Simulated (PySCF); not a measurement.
# B3LYP/STO-3G run of BF (SMILES [B]F)

What is the vertical singlet–triplet gap of BF at B3LYP/STO-3G? 

The results are computed with PySCF 2.14.0.

23 further runs of the same task are left out: 9 that didn't finish, 14 set aside as unsound or not needed.

## Step 1: Starting point

BF has 2 atoms, charge 0, and is taken as a singlet. SMILES: `[B]F`. Geometry: relaxed at GFN2-xTB.

Bond lengths: B1–F2 1.244 Å.

## Step 2: The energy at B3LYP/STO-3G

run.py reads:

```python
from pyscf import gto, dft

molecule = gto.M(
    atom='B 0.000000 0.000000 0.000000; F 0.000000 0.000000 1.244390',
    verbose=4,
    basis='sto-3g',
    max_memory=1860,
)

myscf = dft.RKS(molecule)
myscf.xc = 'b3lyp'
myscf.grids.level = 5
myscf.conv_tol = 1e-10
myscf.kernel()
if not myscf.converged:
    myscf = myscf.newton().run(myscf.mo_coeff, myscf.mo_occ)

etot = myscf.e_tot
print('E = %.10f Eh' % etot)
```

Launch:

```console
$ OMP_NUM_THREADS=1 python run.py
```

Standard output:

```text
PySCF version 2.14.0

[INPUT] num. atoms = 2
[INPUT] num. electrons = 14
[INPUT] charge = 0
[INPUT] spin (= nelec alpha-beta = 2S) = 0
[INPUT] symmetry False subgroup None
[INPUT] Mole.unit = angstrom
[INPUT] Symbol           X                Y                Z      unit          X                Y                Z       unit  Magmom
[INPUT]  1 B      0.000000000000   0.000000000000   0.000000000000 AA    0.000000000000   0.000000000000   0.000000000000 Bohr   0.0
[INPUT]  2 F      0.000000000000   0.000000000000   1.244390000000 AA    0.000000000000   0.000000000000   2.351556292148 Bohr   0.0

nuclear repulsion = 19.1362631421017
number of shells = 6
number of NR pGTOs = 30
number of NR cGTOs = 10
basis = sto-3g
ecp = {}

******** <class 'pyscf.dft.rks.RKS'> ********
method = RKS
initial guess = minao
damping factor = 0
level_shift factor = 0
DIIS = <class 'pyscf.scf.diis.CDIIS'>
diis_start_cycle = 1
diis_space = 8
diis_damp = 0
SCF conv_tol = 1e-10
SCF conv_tol_grad = None
SCF max_cycles = 50
direct_scf = True
direct_scf_tol = 1e-13
XC library pyscf.dft.libxc version 7.0.0
    S. Lehtola, C. Steigemann, M. J.T. Oliveira, and M. A.L. Marques.,  SoftwareX 7, 1–5 (2018)
XC functionals = b3lyp
    P. J. Stephens, F. J. Devlin, C. F. Chabalowski, and M. J. Frisch.,  J. Phys. Chem. 98, 11623 (1994)
radial grids:
    Treutler-Ahlrichs [JCP 102, 346 (1995); DOI:10.1063/1.469408] (M4) radial grids

becke partition: Becke, JCP 88, 2547 (1988); DOI:10.1063/1.454033
pruning grids: <function nwchem_prune>
grids dens level: 5
symmetrized grids: False
atomic radii adjust function: <function treutler_atomic_radii_adjust>
small_rho_cutoff = 0
Set gradient conv threshold to 1e-05
Initial guess from minao.
tot grids = 87040
init E= -122.978541518194
  HOMO = -0.200581403846766  LUMO = 0.0510254062525439  gap/eV = 6.84657
cycle= 1 E= -122.840771819865  delta_E= 0.138  |g|= 0.258  |ddm|= 1.58
  HOMO = -0.152761400257045  LUMO = 0.128052485230415  gap/eV = 7.64134
cycle= 2 E= -122.792364024588  delta_E= 0.0484  |g|= 0.526  |ddm|= 0.78
  HOMO = -0.127139666907623  LUMO = 0.133327127211117  gap/eV = 7.08766
cycle= 3 E= -122.86567151502  delta_E= -0.0733  |g|= 0.0193  |ddm|= 0.468
  HOMO = -0.127873771636431  LUMO = 0.134291521335198  gap/eV = 7.13388
cycle= 4 E= -122.865782805633  delta_E= -0.000111  |g|= 0.000671  |ddm|= 0.019
  HOMO = -0.127838188219754  LUMO = 0.134329816995338  gap/eV = 7.13395
cycle= 5 E= -122.865782935279  delta_E= -1.3e-07  |g|= 7.36e-06  |ddm|= 0.000752
  HOMO = -0.127842299947678  LUMO = 0.134327802046649  gap/eV = 7.13401
cycle= 6 E= -122.86578293531  delta_E= -3.11e-11  |g|= 3.99e-06  |ddm|= 1.96e-05
  HOMO = -0.127841614708465  LUMO = 0.134328045205296  gap/eV = 7.13400
Extra cycle  E= -122.865782935304  delta_E= 6e-12  |g|= 5.85e-06  |ddm|= 1.06e-05
converged SCF energy = -122.865782935304
E = -122.8657829353 Eh
```

Run time: 0.88 s. Hardware: 1 thread of Arm Neoverse V2, shared host; peak memory 0.15 GiB.

## Step 3: The triplet, same level

mol.xyz reads:

```xyz
2
BF
B      0.000000     0.000000     0.000000
F      0.000000     0.000000     1.244390
```

input.py reads:

```python
from pyscf import gto, dft

mol = gto.Mole()
mol.atom = 'mol.xyz'
mol.spin = 2
mol.verbose = 4
mol.basis = 'sto-3g'
mol.max_memory = 1860
mol.build()

calc0 = dft.UKS(mol, xc='b3lyp')
calc0.grids.level = 5
calc0.conv_tol = 1e-10
calc0.kernel()
if not calc0.converged:
    calc0 = calc0.newton().run(calc0.mo_coeff, calc0.mo_occ)

etot = calc0.e_tot
print('E = %.10f Eh' % etot)
```

Launch:

```console
$ OMP_NUM_THREADS=1 python input.py
```

Standard output:

```text
PySCF version 2.14.0

[INPUT] num. atoms = 2
[INPUT] num. electrons = 14
[INPUT] charge = 0
[INPUT] spin (= nelec alpha-beta = 2S) = 2
[INPUT] symmetry False subgroup None
[INPUT] Mole.unit = angstrom
[INPUT] Symbol           X                Y                Z      unit          X                Y                Z       unit  Magmom
[INPUT]  1 B      0.000000000000   0.000000000000   0.000000000000 AA    0.000000000000   0.000000000000   0.000000000000 Bohr   0.0
[INPUT]  2 F      0.000000000000   0.000000000000   1.244390000000 AA    0.000000000000   0.000000000000   2.351556292148 Bohr   0.0

nuclear repulsion = 19.1362631421017
number of shells = 6
number of NR pGTOs = 30
number of NR cGTOs = 10
basis = sto-3g
ecp = {}

******** <class 'pyscf.dft.uks.UKS'> ********
method = UKS
initial guess = minao
damping factor = 0
level_shift factor = 0
DIIS = <class 'pyscf.scf.diis.CDIIS'>
diis_start_cycle = 1
diis_space = 8
diis_damp = 0
SCF conv_tol = 1e-10
SCF conv_tol_grad = None
SCF max_cycles = 50
direct_scf = True
direct_scf_tol = 1e-13
number electrons alpha = 8  beta = 6
XC library pyscf.dft.libxc version 7.0.0
    S. Lehtola, C. Steigemann, M. J.T. Oliveira, and M. A.L. Marques.,  SoftwareX 7, 1–5 (2018)
XC functionals = b3lyp
    P. J. Stephens, F. J. Devlin, C. F. Chabalowski, and M. J. Frisch.,  J. Phys. Chem. 98, 11623 (1994)
radial grids:
    Treutler-Ahlrichs [JCP 102, 346 (1995); DOI:10.1063/1.469408] (M4) radial grids

becke partition: Becke, JCP 88, 2547 (1988); DOI:10.1063/1.454033
pruning grids: <function nwchem_prune>
grids dens level: 5
symmetrized grids: False
atomic radii adjust function: <function treutler_atomic_radii_adjust>
small_rho_cutoff = 0
Set gradient conv threshold to 1e-05
tot grids = 87040
init E= -122.978541518194

[... the frontier-level lines of each cycle are left out ...]



cycle= 1 E= -122.700024555719  delta_E= 0.279  |g|= 0.201  |ddm|= 1.71


cycle= 2 E= -122.652057852864  delta_E= 0.048  |g|= 0.374  |ddm|= 0.658


cycle= 3 E= -122.733854794071  delta_E= -0.0818  |g|= 0.0117  |ddm|= 0.372
cycle= 4 E= -122.734009917579  delta_E= -0.000155  |g|= 0.0024  |ddm|= 0.0249
cycle= 5 E= -122.734018725299  delta_E= -8.81e-06  |g|= 0.000516  |ddm|= 0.00683
cycle= 6 E= -122.734019017539  delta_E= -2.92e-07  |g|= 8.38e-05  |ddm|= 0.00106
cycle= 7 E= -122.734019024635  delta_E= -7.1e-09  |g|= 6.85e-06  |ddm|= 0.000167
cycle= 8 E= -122.73401902469  delta_E= -5.45e-11  |g|= 6.64e-07  |ddm|= 1.58e-05
Extra cycle  E= -122.73401902469  delta_E= -1.71e-13  |g|= 8.32e-07  |ddm|= 2.71e-06
converged SCF energy = -122.73401902469  <S^2> = 2.0038884  2S+1 = 3.0025911
E = -122.7340190247 Eh
```

Wall time 1.4 s (1 thread of Arm Neoverse V2, shared host); peak memory 0.15 GiB.

## Step 4: Outcome

Level: B3LYP/STO-3G.

```
                                        quantity          value
                           singlet: total energy  -122.86578 Eh
                          singlet: dipole moment         1.60 D
                            singlet: HOMO energy       -3.48 eV
                            singlet: LUMO energy        3.66 eV
                          singlet: HOMO–LUMO gap        7.13 eV
                           triplet: total energy  -122.73402 Eh
                          triplet: dipole moment         0.08 D
     triplet: HOMO energy (highest over α and β)        0.43 eV
      triplet: LUMO energy (lowest over α and β)        0.51 eV
                                   triplet: ⟨S²⟩          2.004
vertical energy of the triplet above the singlet       3.585 eV
```

In words: At this shape the triplet lies 3.59 eV (83 kcal/mol) above the singlet. In a minimal basis such a difference can be off by several eV, whatever the method.
